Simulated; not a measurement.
# SiH4O (singlet): correlated methods under varied settings at distance O1–H3 along a hydrogen transfer = 1.208 Å

Aim: run SiH4O (singlet) at one geometry under a spread of methods and options, and see what each costs and gives.

Program: an electronic-structure code, Gaussian basis. Level of theory: the settings change from run to run. These are calculated values, not measurements.

7 further runs of the same task are left out: 2 for a mislabelled method, 5 that didn't finish.

**1. The system**

The geometry derives from fragments relaxed apart (PBE0/def2-TZVP) and kept rigid, so it is no stationary point. A hydrogen atom is moved between rigid fragments.

6 atoms, charge 0, spin multiplicity 1.

Atoms are counted from 1 here; the program's logs count them from 0.

Bond lengths: O1–H2 0.960 Å, O1–H3 1.208 Å, H3–Si4 1.540 Å, Si4–H5 1.526 Å, Si4–H6 1.526 Å. Angles: H2–O1–H3 105.1°, O1–H3–Si4 180.0°, H3–Si4–H5 113.7°, H3–Si4–H6 113.7°, H5–Si4–H6 91.2°.

**2. CISDT/STO-3G**

Input file in.yaml:

```yaml
crystal:
  periodic: [false, false, false]
  atoms:
    - {symbol: O, position_ang: [-1.764856, 0.017219, 0.000000]}
    - {symbol: H, position_ang: [-2.014166, 0.943795, 0.000000]}
    - {symbol: H, position_ang: [-0.556856, 0.017219, 0.000000]}
    - {symbol: Si, position_ang: [0.983144, 0.017219, 0.000000]}
    - {symbol: H, position_ang: [1.595324, -0.857065, 1.090012]}
    - {symbol: H, position_ang: [1.595324, -0.857065, -1.090012]}
basis:
  gaussian: {orbitals: STO-3G}
correlation: {active_space: {ras: {orbitals: [7, 0, 5], electrons: 14, max_holes: 3, max_particles: 3}, fixed_orbitals: true}}
output: {forces: true}
```

Command:

```sh
dft run in.yaml --threads 1 --pin off --events-out ev --progress --plain --max-ram 2393MiB
```

Log:

```text
Functional definition: HF
  name "HF"
  cite "Fock, Z. Phys. 61, 126 (1930) doi:10.1007/BF01340294"
  parent pbe
  exchange = exact_x
  correlation = 0
215 factors; integrals over basis functions are off by at most 3.3e-5 eV
mean field evaluation 1: about -9834.8820 eV, gradient 2.8e1 eV
mean field evaluation 2: about -9834.9417 eV, gradient 2.8e1 eV
mean field evaluation 4: about -9838.4193 eV, gradient 1.9e0 eV
mean field evaluation 8: about -9838.4671 eV, gradient 7.5e-4 eV
mean field -9838.46714573 eV, -361.5569988531 hartree, gradient 1.7e-6 eV, S^2 0.000000; 0 other end points of the search recorded, 0 dependent functions left out
reference -9838.46714573 eV, -361.5569988531 hartree; 13, 13 occupied and 5, 5 virtual orbitals, 215 factors
state -9841.99708799 eV, -361.6867218383 hartree
the calculation of the forces begins
Total energy: -9841.99708799 eV, -361.6867218383 hartree
Atom 0 at    -1.764856     0.017219     0.000000 Å, force     1.194327    -5.424907     0.000000 eV/Å
Atom 1 at    -2.014166     0.943795     0.000000 Å, force    -0.101464     4.300673    -0.000000 eV/Å
Atom 2 at    -0.556856     0.017219     0.000000 Å, force    -4.022617     1.003584    -0.000000 eV/Å
Atom 3 at     0.983144     0.017219     0.000000 Å, force     4.539934    -1.254872     0.000000 eV/Å
Atom 4 at     1.595324    -0.857065     1.090012 Å, force    -0.805090     0.687761    -0.628646 eV/Å
Atom 5 at     1.595324    -0.857065    -1.090012 Å, force    -0.805090     0.687761     0.628646 eV/Å
Dipole moment:     0.110096     0.304289     0.000000 e Å
```

Wall time 0.51 s (1 thread of Intel Xeon Platinum 8375C at 2.90GHz, shared host).

From the report: 8,638 determinants.

**3. CCSD/cc-pVDZ**

Edit in.yaml of step 2 so:

```diff
@@ -10,4 +10,5 @@
 basis:
-  gaussian: {orbitals: STO-3G}
-correlation: {active_space: {ras: {orbitals: [7, 0, 5], electrons: 14, max_holes: 3, max_particles: 3}, fixed_orbitals: true}}
-output: {forces: true}
+  gaussian: {orbitals: cc-pVDZ}
+magnetization: {spin_polarized: false}
+hamiltonian: {xc: {name: PBE}}
+correlation: {method: ccsd, electrons: outside_noble_gas}
```

The command is unchanged.

Log (excerpt; [...] marks lines left out):

```text
Functional definition: PBE
  name "PBE"
  cite "Perdew, Burke & Ernzerhof, Phys. Rev. Lett. 77, 3865 (1996) doi:10.1103/PhysRevLett.77.3865"
  parent pbe
[...]
485 factors; integrals over basis functions are off by at most 1.4e-3 eV
[...]
mean field -9979.68325684 eV, -366.7465952166 hartree, gradient 4.0e-7 eV, S^2 0.000000; 0 other end points of the search recorded, 0 dependent functions left out; unrestricted orbitals would lower it
[...]
unrestricted determinant -9958.81530449 eV, -365.9797121127 hartree, S^2 0.8006
6 core orbitals not correlated: weight in the atoms' cores, before any rotation towards them, 1.000 or more for the frozen orbitals, at most 0.000 for the correlated occupied ones
reference -9957.43637821 eV, -365.9290375064 hartree; 7, 7 occupied and 39, 39 virtual orbitals, 485 factors
second order -9.39572615 eV of doubles, -0.47844906 eV of singles
cycle   1  -9.60554795 eV  change    2.5e-1 eV  update   1.3e-1
[...]
cycle  13  -10.18624466 eV  change   -2.1e-6 eV  update   6.8e-6
Total energy: -9967.62262287 eV, -366.3033750933 hartree
```

Wall time 1.9 s (1 thread of Intel Xeon Platinum 8375C at 2.90GHz, shared host).

From the report: correlation -10.1862 eV; T1 0.019; largest double amplitude 0.15. The orbitals are Kohn-Sham ones, so correlation energy and T1 don't compare with those on Hartree-Fock orbitals.

**4. BCCD(T) on RHF/def2-mTZVP**

Edit in.yaml of step 3 so:

```diff
@@ -10,5 +10,5 @@
 basis:
-  gaussian: {orbitals: cc-pVDZ}
+  gaussian: {orbitals: def2-mTZVP}
 magnetization: {spin_polarized: false}
-hamiltonian: {xc: {name: PBE}}
-correlation: {method: ccsd, electrons: outside_noble_gas}
+correlation: {method: bccd_t, electrons: valence}
+scf: {lower_state_search: full}
```

The command is unchanged.

Log (excerpt; [...] marks lines left out):

```text
Functional definition: HF
  name "HF"
  cite "Fock, Z. Phys. 61, 126 (1930) doi:10.1007/BF01340294"
  parent pbe
[...]
539 factors; integrals over basis functions are off by at most 1.2e-3 eV
[...]
mean field -9958.73018244 eV, -365.9765839348 hartree, gradient 2.7e-6 eV, S^2 0.000000; 0 other end points of the search recorded, 0 dependent functions left out; unrestricted orbitals would lower it
[...]
6 core orbitals not correlated: weight in the atoms' cores, before any rotation towards them, 1.000 or more for the frozen orbitals, at most 0.000 for the correlated occupied ones
reference -9958.73018244 eV, -365.9765839348 hartree; 7, 7 occupied and 45, 45 virtual orbitals, 539 factors
second order -8.46688562 eV of doubles, -0.00000000 eV of singles
cycle   1  -8.64248736 eV  change   -1.8e-1 eV  update   1.0e-1
[...]
cycle  13  -9.10491519 eV  change    1.7e-5 eV  update   1.1e-5
perturbative correction -0.38317198 eV, -0.0140813104 hartree
Total energy: -9968.21826960 eV, -366.3252647069 hartree
```

Run time: 1.4 s. Hardware: 1 thread of Intel Xeon Platinum 8375C at 2.90GHz, shared host.

From the report: correlation -9.4881 eV; largest double amplitude 0.14.

**5. CCSD on RHF/def2-mTZVP**

Edit in.yaml of step 4 so:

```diff
@@ -12,3 +12,4 @@
 magnetization: {spin_polarized: false}
-correlation: {method: bccd_t, electrons: valence}
-scf: {lower_state_search: full}
+correlation: {method: ccsd, electrons: outside_noble_gas}
+accuracy: high
+scf: {lower_state_search: off}
```

The command is unchanged.

Log (excerpt; [...] marks lines left out):

```text
Functional definition: HF
  name "HF"
  cite "Fock, Z. Phys. 61, 126 (1930) doi:10.1007/BF01340294"
  parent pbe
[...]
1066 factors; integrals over basis functions are off by at most 4.0e-9 eV
[...]
mean field -9958.73019950 eV, -365.9765845620 hartree, gradient 2.4e-8 eV, S^2 0.000000; 0 other end points of the search recorded, 0 dependent functions left out
6 core orbitals not correlated: weight in the atoms' cores, before any rotation towards them, 1.000 or more for the frozen orbitals, at most 0.000 for the correlated occupied ones
reference -9958.73019950 eV, -365.9765845620 hartree; 7, 7 occupied and 45, 45 virtual orbitals, 1066 factors
second order -8.46692316 eV of doubles, -0.00000000 eV of singles
cycle   1  -8.63756716 eV  change   -1.7e-1 eV  update   1.0e-1
[...]
cycle  27  -9.13812827 eV  change  -5.2e-10 eV  update  5.6e-10
Total energy: -9967.86832777 eV, -366.3124045818 hartree
Checks for a lower state left out: stability, starts, cluster_reference, orbital_swaps, neighbouring_geometries, increment
```

Wall time 1.8 s (1 thread of Intel Xeon Platinum 8375C at 2.90GHz, shared host).

From the report: correlation -9.1381 eV; T1 0.020; largest double amplitude 0.14.

**6. NEVPT2(8,5)/6-31G**

Edit in.yaml of step 5 so:

```diff
@@ -10,6 +10,5 @@
 basis:
-  gaussian: {orbitals: def2-mTZVP}
-magnetization: {spin_polarized: false}
-correlation: {method: ccsd, electrons: outside_noble_gas}
-accuracy: high
+  gaussian: {orbitals: 6-31G}
+correlation: {method: sc_nevpt2, electrons: outside_noble_gas, active_space: {window: {electrons: 8, orbitals: 5}, states: [{multiplicity: 1, weights: [1, 1]}], root: 0}}
 scf: {lower_state_search: off}
+output: {forces: true}
```

Same command.

Log (excerpt; [...] marks lines left out):

```text
Functional definition: HF
  name "HF"
  cite "Fock, Z. Phys. 61, 126 (1930) doi:10.1007/BF01340294"
  parent pbe
[...]
609 factors; integrals over basis functions are off by at most 6.6e-8 eV
[...]
mean field -9955.83159547 eV, -365.8700628284 hartree, gradient 2.5e-6 eV, S^2 0.000000; 0 other end points of the search recorded, 0 dependent functions left out
reference -9955.83159547 eV, -365.8700628284 hartree; 13, 13 occupied and 17, 17 virtual orbitals, 609 factors
state -9956.24356661 eV, -365.8852024887 hartree
state -9953.32695356 eV, -365.7780189362 hartree
state -9956.24356661 eV, -365.8852024887 hartree; corrected -9961.13950599 eV, -366.0651249421 hartree
state -9953.32695356 eV, -365.7780189362 hartree; corrected -9958.54128786 eV, -365.9696421870 hartree
[...]
Total energy: -9961.13950599 eV, -366.0651249421 hartree
Atom 0 at    -1.764856     0.017219     0.000000 Å, force     0.886429    -2.079656     0.000001 eV/Å
Atom 1 at    -2.014166     0.943795     0.000000 Å, force     0.076067     1.343484    -0.000001 eV/Å
Atom 2 at    -0.556856     0.017219     0.000000 Å, force    -3.712562     0.940678    -0.000000 eV/Å
Atom 3 at     0.983144     0.017219     0.000000 Å, force     2.967221    -0.238687     0.000001 eV/Å
Atom 4 at     1.595324    -0.857065     1.090012 Å, force    -0.108578     0.017091     0.413136 eV/Å
Atom 5 at     1.595324    -0.857065    -1.090012 Å, force    -0.108577     0.017090    -0.413137 eV/Å
Dipole moment:     0.297350     0.362399    -0.000000 e Å
Checks for a lower state left out: stability, starts, cluster_reference, orbital_swaps, neighbouring_geometries, increment
```

Run time: 1.2 s. Hardware: 1 thread of Intel Xeon Platinum 8375C at 2.90GHz, shared host.

From the report: 25 determinants; active occupations (of the averaged states) 2.00, 2.00, 1.99, 1.47, 0.55.

**7. BCCD(T) on RHF/STO-3G**

Edit in.yaml of step 6 so:

```diff
@@ -10,5 +10,4 @@
 basis:
-  gaussian: {orbitals: 6-31G}
-correlation: {method: sc_nevpt2, electrons: outside_noble_gas, active_space: {window: {electrons: 8, orbitals: 5}, states: [{multiplicity: 1, weights: [1, 1]}], root: 0}}
-scf: {lower_state_search: off}
-output: {forces: true}
+  gaussian: {orbitals: STO-3G}
+magnetization: {spin_polarized: false}
+correlation: {method: bccd_t, electrons: all}
```

The command is unchanged.

Log (excerpt; [...] marks lines left out):

```text
Functional definition: HF
  name "HF"
  cite "Fock, Z. Phys. 61, 126 (1930) doi:10.1007/BF01340294"
  parent pbe
[...]
215 factors; integrals over basis functions are off by at most 3.3e-5 eV
[...]
mean field -9838.46714573 eV, -361.5569988531 hartree, gradient 1.7e-6 eV, S^2 0.000000; 0 other end points of the search recorded, 0 dependent functions left out; unrestricted orbitals would lower it
reference -9838.46714573 eV, -361.5569988531 hartree; 13, 13 occupied and 5, 5 virtual orbitals, 215 factors
second order -2.59729990 eV of doubles, -0.00000000 eV of singles
cycle   1  -3.25404751 eV  change   -6.6e-1 eV  update   9.5e-2
[...]
cycle  11  -3.82025396 eV  change   -5.5e-6 eV  update   1.2e-5
perturbative correction -0.07663341 eV, -0.0028162258 hartree
Total energy: -9842.36403310 eV, -361.7002068224 hartree
```

Wall time 0.33 s (1 thread of Intel Xeon Platinum 8375C at 2.90GHz, shared host).

From the report: correlation -3.8969 eV; largest double amplitude 0.28.

**8. CCSD(T) on RHF/STO-3G**

Edit in.yaml of step 7 so:

```diff
@@ -12,2 +12,3 @@
 magnetization: {spin_polarized: false}
-correlation: {method: bccd_t, electrons: all}
+correlation: {method: ccsd_t, electrons: all}
+output: {forces: true}
```

Launched as before.

Log (excerpt; [...] marks lines left out):

```text
Functional definition: HF
  name "HF"
  cite "Fock, Z. Phys. 61, 126 (1930) doi:10.1007/BF01340294"
  parent pbe
[...]
215 factors; integrals over basis functions are off by at most 3.3e-5 eV
[...]
mean field -9838.46714573 eV, -361.5569988531 hartree, gradient 1.7e-6 eV, S^2 0.000000; 0 other end points of the search recorded, 0 dependent functions left out; unrestricted orbitals would lower it
reference -9838.46714573 eV, -361.5569988531 hartree; 13, 13 occupied and 5, 5 virtual orbitals, 215 factors
second order -2.59729990 eV of doubles, -0.00000000 eV of singles
cycle   1  -3.23497947 eV  change   -6.4e-1 eV  update   9.5e-2
[...]
cycle  12  -3.83683662 eV  change    4.2e-6 eV  update   4.9e-6
perturbative correction -0.06596082 eV, -0.0024240156 hartree
[...]
Total energy: -9842.36994317 eV, -361.7004240136 hartree
Atom 0 at    -1.764856     0.017219     0.000000 Å, force     0.596244    -5.691904    -0.000000 eV/Å
Atom 1 at    -2.014166     0.943795     0.000000 Å, force    -0.230478     4.638428     0.000000 eV/Å
Atom 2 at    -0.556856     0.017219     0.000000 Å, force    -3.058459     0.902673    -0.000000 eV/Å
Atom 3 at     0.983144     0.017219     0.000000 Å, force     4.204912    -1.090876     0.000000 eV/Å
Atom 4 at     1.595324    -0.857065     1.090012 Å, force    -0.756109     0.620839    -0.511830 eV/Å
Atom 5 at     1.595324    -0.857065    -1.090012 Å, force    -0.756109     0.620839     0.511830 eV/Å
Dipole moment:     0.079111     0.314592    -0.000000 e Å
```

Wall time 0.45 s (1 thread of Intel Xeon Platinum 8375C at 2.90GHz, shared host).

From the report: correlation -3.9028 eV; T1 0.019; largest double amplitude 0.28.

**9. CCSDT on UHF/6-31G***

Edit in.yaml of step 8 so:

```diff
@@ -10,5 +10,4 @@
 basis:
-  gaussian: {orbitals: STO-3G}
-magnetization: {spin_polarized: false}
-correlation: {method: ccsd_t, electrons: all}
-output: {forces: true}
+  gaussian: {orbitals: "6-31G*"}
+magnetization: {spin_polarized: true, initial_magnetization: 0}
+correlation: {method: ccsdt, electrons: outside_noble_gas}
```

Same command.

Log (excerpt; [...] marks lines left out):

```text
Functional definition: HF
  name "HF"
  cite "Fock, Z. Phys. 61, 126 (1930) doi:10.1007/BF01340294"
  parent pbe
[...]
734 factors; integrals over basis functions are off by at most 2.1e-7 eV
[...]
mean field -9957.90232347 eV, -365.9461606788 hartree, gradient 9.7e-6 eV, S^2 0.799316; 12 other end points of the search recorded, 0 dependent functions left out
determinant -9957.90232347 eV, -365.9461606788 hartree, with singles and doubles -9965.60652871 eV, -366.2292849994 hartree
determinant -9956.12994587 eV, -365.8810270036 hartree, with singles and doubles -9963.09639949 eV, -366.1370394521 hartree
determinant -9955.74107895 eV, -365.8667364078 hartree, with singles and doubles -9964.32656683 eV, -366.1822472679 hartree
determinant -9957.23143959 eV, -365.9215061510 hartree, with singles and doubles -9965.73881593 eV, -366.2341464651 hartree
6 core orbitals not correlated: weight in the atoms' cores, before any rotation towards them, 1.000 or more for the frozen orbitals, at most 0.000 for the correlated occupied ones
reference -9957.90232347 eV, -365.9461606788 hartree; 7, 7 occupied and 29, 29 virtual orbitals, 734 factors
second order -6.68544015 eV of doubles, -0.00000000 eV of singles
cycle   1  -7.19499953 eV  change   -5.1e-1 eV  update   9.0e-2
[...]
cycle  31  -8.09849496 eV  change    2.0e-7 eV  update   2.0e-7
Total energy: -9966.00081843 eV, -366.2437748793 hartree
```

Run time: 21 s. Hardware: 1 thread of Intel Xeon Platinum 8375C at 2.90GHz, shared host; peak memory 0.26 GiB.

From the report: ⟨S²⟩ of the determinant 0.799 (pure singlet: 0.00); correlation -8.0985 eV; T1 0.101; largest double amplitude 0.27. The determinant is far from a pure spin state, so its energy mixes those of several spin states (harmless only where they are near-degenerate, as at dissociation).

**10. The runs in one table**

Where basis and cores are those of an earlier RCCSDT(Q)/cc-pVDZ run (-9968.1352 eV), and the state is the same kind, the miss against it is given.

```tsv
level	correlated	functions	energy (eV)	from RCCSDT(Q) (meV)	time
CISDT/STO-3G	outside noble gas	18	-9841.9971		0.51 s
CCSD/cc-pVDZ (on PBE orbitals)	outside noble gas	52	-9967.6226	512.6	1.9 s
BCCD(T) on RHF/def2-mTZVP	valence	58	-9968.2183		1.4 s
CCSD on RHF/def2-mTZVP	outside noble gas	58	-9967.8683		1.8 s
NEVPT2(8,5)/6-31G (lowest root of an average)	outside noble gas	30	-9961.1395		1.2 s
BCCD(T) on RHF/STO-3G	all	18	-9842.3640		0.33 s
CCSD(T) on RHF/STO-3G	all	18	-9842.3699		0.45 s
CCSDT on UHF/6-31G*	outside noble gas	42	-9966.0008		21 s
```

**11. What came out**

```
quantity                          value
    runs                              8
quickest  BCCD(T) on RHF/STO-3G, 0.33 s
 slowest      CCSDT on UHF/6-31G*, 21 s
```

In words: Total energies in different bases, with other cores or another treatment of relativity can't be set against each other. CCSDT on UHF/6-31G* took 62 times as long as BCCD(T) on RHF/STO-3G; the jobs differ in more than the method. Cores frozen from Kohn-Sham orbitals shift the total energy.
